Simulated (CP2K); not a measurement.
# C5H10O (3-methyl-2-butanone): a chain of runs

We compute a geometry optimisation (PM6), then the harmonic vibrations of C5H10O (3-methyl-2-butanone). 

Program for the calculation: CP2K 2026.2.

3 further runs of the same task are left out: 3 set aside as unsound or not needed.

**Experimental background.**

CRC Handbook of Chemistry and Physics quotes, for the gas at 298.15 K: heat of formation -62.8 kcal/mol.

The results are compared with them further down.

## (1) The structure to begin with

The species is C5H10O (16 atoms), meant as a singlet with charge 0. SMILES: `CC(=O)C(C)C`. All atoms were displaced at random from a relaxed shape. The run starts from this shape.

Bond lengths: C1–C2 1.477 Å, C2–O3 1.214 Å, C2–C4 1.522 Å, C4–C5 1.455 Å, C4–C6 1.551 Å, C1–H7 1.179 Å, C1–H8 1.087 Å, C1–H9 1.074 Å, C4–H10 1.094 Å, C5–H11 1.107 Å, C5–H12 1.113 Å, C5–H13 1.111 Å, C6–H14 1.054 Å, C6–H15 1.075 Å, C6–H16 1.035 Å. Some angles: C1–C2–O3 121.9°, C1–C2–C4 118.7°, O3–C2–C4 119.4°, C2–C4–C5 107.5°, C2–C4–C6 114.2°, C5–C4–C6 111.0°, C2–C1–H7 107.1°, C2–C1–H8 109.2°, C2–C1–H9 109.6°, C2–C4–H10 109.3°.

## (2) A geometry optimisation at PM6 (run 1)

The input, molecule.xyz:

```xyz
16

C     -0.621563    -1.209516     1.305420
C      0.627677    -0.514344     0.935904
O      1.670132    -0.711657     1.525428
C      0.591222     0.499853    -0.198112
C      0.664790    -0.240293    -1.448220
C     -0.648216     1.432259    -0.176450
H     -1.310222    -0.420142     1.847204
H     -1.134148    -1.529225     0.401402
H     -0.394302    -2.050086     1.934872
H      1.452669     1.169016    -0.112676
H      1.544433    -0.910589    -1.497868
H     -0.224741    -0.888074    -1.614886
H      0.741545     0.420957    -2.337543
H     -1.525018     0.855978    -0.280984
H     -0.561983     2.164207    -0.959677
H     -0.734082     1.897693     0.743867
```

The input, qs.inp:

```
&GLOBAL
  PROJECT qs
  RUN_TYPE GEO_OPT
  PRINT_LEVEL LOW
&END GLOBAL

&FORCE_EVAL
  METHOD QS
  &DFT
    CHARGE 0
    MULTIPLICITY 1
    # Quickstep
    &QS
      METHOD PM6
      EPS_DEFAULT 1.0E-10
      &SE
        &COULOMB
          CUTOFF [angstrom] 50
          RC_RANGE [angstrom] 0
        &END COULOMB
        &EXCHANGE
          CUTOFF [angstrom] 50
          RC_RANGE [angstrom] 0
        &END EXCHANGE
      &END SE
    &END QS
    # no periodic images
    &POISSON
      PERIODIC NONE
      POISSON_SOLVER ANALYTIC
    &END POISSON
    # SCF settings
    &SCF
      SCF_GUESS ATOMIC
      EPS_SCF 1.0E-07
      MAX_SCF 100
      ADDED_MOS 4
      &DIAGONALIZATION
        ALGORITHM STANDARD
      &END DIAGONALIZATION
      &MIXING
        METHOD DIRECT_P_MIXING
        ALPHA 0.4
      &END MIXING
    &END SCF
    &PRINT
      &MOMENTS
        PERIODIC F
        REFERENCE COM
        MAX_MOMENT 1
      &END MOMENTS
      &MULLIKEN OFF
      &END MULLIKEN
      &HIRSHFELD OFF
      &END HIRSHFELD
    &END PRINT
  &END DFT
  &SUBSYS
    &CELL
      ABC [angstrom] 15.2 16.2 16.3
      PERIODIC NONE
    &END CELL
    &TOPOLOGY
      COORD_FILE_NAME molecule.xyz
      COORD_FILE_FORMAT XYZ
      &CENTER_COORDINATES
      &END CENTER_COORDINATES
    &END TOPOLOGY
  &END SUBSYS
&END FORCE_EVAL

# ionic moves
&MOTION
  &GEO_OPT
    OPTIMIZER BFGS
    MAX_ITER 100
    MAX_FORCE 1.0E-04
    RMS_FORCE 6.7E-05
  &END GEO_OPT
  # extra output
  &PRINT
    &TRAJECTORY
      &EACH
        GEO_OPT 1
      &END EACH
    &END TRAJECTORY
    &FORCES ON
      &EACH
        GEO_OPT 1
      &END EACH
    &END FORCES
    &RESTART OFF
    &END RESTART
    &RESTART_HISTORY OFF
    &END RESTART_HISTORY
  &END PRINT
&END MOTION
```

On the command line:

```sh
$ OMP_NUM_THREADS=1 cp2k.psmp qs.inp > qs.out
```

The log of the run:

```text
CP2K| version string:                                       CP2K version 2026.2
[...]
 GLOBAL| Method name                                                        CP2K
[...]
 GLOBAL| Run type                                                        GEO_OPT
[...]
                             - Atoms:                                         16
[...]
                             - Spherical basis functions:                     34
[...]
 Number of electrons:                                                         36
[...]
     1 P_Mix/Diag. 0.40E+00    0.0     0.74401950       -27.7843380068 -2.78E+01
[...]
  *** SCF run converged in    19 steps ***
[...]
 ENERGY| Total FORCE_EVAL ( QS ) energy [hartree]            -38.225006948072540
[...]
 OPT| Step number                                                              0
[...]
 OPT| Total energy [hartree]                                      -38.2250069481
[...]
 OPT| Step number                                                             49
[...]
 OPT| Total energy [hartree]                                      -38.2392110197
[...]
 OPT| Step number                                                             50
[...]
 OPT| Total energy [hartree]                                      -38.2392110499
[...]
 ***                    GEOMETRY OPTIMIZATION COMPLETED                      ***
[...]
     8 DIIS/Diag.  0.18E-07    0.0     0.00000003       -38.2392110499 -1.14E-12
  *** SCF run converged in     8 steps ***
  Core-core repulsion energy [eV]:                           3310.86348513043413
  Core Hamiltonian energy [eV]:                             -1683.32163918801803
  Two-electron integral energy [eV]:                        -5336.16739238566788
  Electronic energy [eV]:                                   -4351.40533538085219
  Total energy [eV]:                                        -1040.54185025041807
  Atomic reference energy [eV]:                              1037.83344021218136
  Heat of formation [kcal/mol]:                               -62.45742418364247
[...]
 SE_DIPOLE| Moment [Debye]          2.89289494      -0.26738501       2.12939102
 SE_DIPOLE| Derivative [a.u.]       0.00000000       0.00000000       0.00000000
 ENERGY| Total FORCE_EVAL ( QS ) energy [hartree]            -38.239211049889711
[...]
```

Run time: 1.8 s. Hardware: 1 thread of Arm Neoverse V1, shared host.

Step by step:

```
step  energy from the first frame kept (eV)  largest force (eV/Å)
   1                                 0.0000                1.5763
   4                                -0.1059                0.1932
   7                                -0.1118                0.0800
  10                                -0.1129                0.0177
  13                                -0.1132                0.0149
  16                                -0.1136                0.0275
  19                                -0.1142                0.0405
  22                                -0.1151                0.0166
  25                                -0.1152                0.0110
  28                                -0.1153                0.0167
  31                                -0.1155                0.0192
  34                                -0.1156                0.0165
  37                                -0.1157                0.0149
  40                                -0.1157                0.0039
  43                                -0.1157                0.0083
  46                                -0.1157                0.0094
  49                                -0.1157                0.0023
  51                                -0.1157                0.0013
```

After the run. Bond lengths: C1–C2 1.502 Å, C2–O3 1.211 Å, C2–C4 1.534 Å, C4–C5 1.529 Å, C4–C6 1.528 Å, C1–H7 1.099 Å, C1–H8 1.096 Å, C1–H9 1.100 Å, C4–H10 1.123 Å, C5–H11 1.097 Å, C5–H12 1.096 Å, C5–H13 1.097 Å, C6–H14 1.096 Å, C6–H15 1.097 Å, C6–H16 1.097 Å. Some angles: C1–C2–O3 121.6°, C1–C2–C4 118.1°, O3–C2–C4 120.3°, C2–C4–C5 109.6°, C2–C4–C6 110.9°, C5–C4–C6 112.2°, C2–C1–H7 110.8°, C2–C1–H8 112.6°, C2–C1–H9 111.0°, C2–C4–H10 106.9°.

## (3) The harmonic vibrations at PM6 (run 2)

The input, molecule.xyz:

```xyz
16

C      6.919122     6.797006     9.620231
C      8.145109     7.620508     9.347958
O      9.126610     7.550334    10.054040
C      8.127234     8.567353     8.140806
C      8.151163     7.751357     6.848052
C      6.928746     9.512250     8.205888
H      6.144563     7.401840    10.111412
H      6.479909     6.379983     8.707011
H      7.148698     5.961356    10.298075
H      9.067564     9.179872     8.191289
H      8.999875     7.056061     6.827977
H      7.235060     7.166577     6.709585
H      8.250226     8.408215     5.974900
H      5.976063     8.980872     8.102257
H      6.973307    10.253180     7.397691
H      6.904038    10.066346     9.151822
```

The input, molecule.inp:

```
&FORCE_EVAL
 METHOD QUICKSTEP
 &DFT
  # Quickstep
  &QS
   METHOD PM6
   EPS_DEFAULT 1.0E-10
   &SE
    &COULOMB
     CUTOFF [angstrom] 50
     RC_RANGE [angstrom] 0
    &END COULOMB
    &EXCHANGE
     CUTOFF [angstrom] 50
     RC_RANGE [angstrom] 0
    &END EXCHANGE
   &END SE
  &END QS
  # isolated system
  &POISSON
   PERIODIC NONE
   POISSON_SOLVER ANALYTIC
  &END POISSON
  &SCF
   SCF_GUESS ATOMIC
   EPS_SCF 1.0E-08
   MAX_SCF 100
   ADDED_MOS 4
   &DIAGONALIZATION
    ALGORITHM STANDARD
   &END DIAGONALIZATION
   &MIXING
    METHOD DIRECT_P_MIXING
    ALPHA 0.4
   &END MIXING
  &END SCF
  # extra output
  &PRINT
   &MOMENTS
    PERIODIC F
    REFERENCE COM
    MAX_MOMENT 1
   &END MOMENTS
   &MULLIKEN OFF
   &END MULLIKEN
   &HIRSHFELD OFF
   &END HIRSHFELD
  &END PRINT
 &END DFT
 &SUBSYS
  &CELL
   ABC 15.2 16.3 16.3
   PERIODIC NONE
  &END CELL
  &TOPOLOGY
   COORD_FILE_NAME molecule.xyz
   COORD_FILE_FORMAT XYZ
   &CENTER_COORDINATES
   &END CENTER_COORDINATES
  &END TOPOLOGY
 &END SUBSYS
&END FORCE_EVAL

# normal modes by finite differences
&VIBRATIONAL_ANALYSIS
 DX 0.01
 INTENSITIES T
 NPROC_REP 1
 # extra output
 &PRINT
  &PROGRAM_RUN_INFO ON
  &END PROGRAM_RUN_INFO
 &END PRINT
&END VIBRATIONAL_ANALYSIS

&GLOBAL
 PROJECT molecule
 RUN_TYPE VIBRATIONAL_ANALYSIS
 PRINT_LEVEL LOW
&END GLOBAL
```

On the command line:

```sh
$ OMP_NUM_THREADS=1 cp2k.psmp molecule.inp > molecule.out
```

The log of the run:

```text
CP2K| version string:                                       CP2K version 2026.2
[...]
 GLOBAL| Method name                                                        CP2K
[...]
 GLOBAL| Run type                                           VIBRATIONAL_ANALYSIS
[...]
                             - Atoms:                                         16
[...]
                             - Spherical basis functions:                     34
[...]
  Dipole moment [Debye]
    X=    2.89320006 Y=   -0.26783907 Z=    2.12475953     Total=     3.59957600
 VIB| REPLICA Nr.    1- Energy and Forces for particle:    1  coordinate: X - DX
[...]
 VIB|Frequency (cm^-1)  4.0835376323E+01    7.3612501086E+01    1.4215282483E+02
 VIB|IR int (KM/Mole)   4.3868930206E+00    3.6586919756E-01    5.4751763456E-02
[...]
 VIB|Frequency (cm^-1)  2.6952054849E+03    2.6955774943E+03    2.7049219477E+03
 VIB|IR int (KM/Mole)   6.2050634149E-01    1.7634112448E+02    1.4037667912E+02
[...]
 VIB|Frequency (cm^-1)  2.7870028737E+03    2.7879369761E+03    2.7903136537E+03
 VIB|IR int (KM/Mole)   3.3564886913E+01    4.6106892574E+01    4.0244569701E+01
[...]
```

Wall time 4.8 s (1 thread of Arm Neoverse V1, shared host).

## (4) Summary of results

| quantity | value |
| --- | --- |
| run 1, PM6: total energy at the end | -38.23921 Eh |
| run 1, PM6: dipole moment | 3.60 D |
| run 1, PM6: heat of formation | -62.5 kcal/mol |
| run 2, PM6: lowest harmonic wavenumber | 41 cm⁻¹ |
| run 2, PM6: highest harmonic wavenumber | 2790 cm⁻¹ |
| run 2, PM6: zero-point energy | 336.8 kJ/mol |

**Reading.** The optimisation (run 1, PM6) took 50 steps. The measured heat of formation at 298 K is -62.8 kcal/mol (CRC Handbook of Chemistry and Physics); the method is off by +0.3 kcal/mol. All 42 modes (run 2, PM6) are real, so the shape is a minimum at this level.
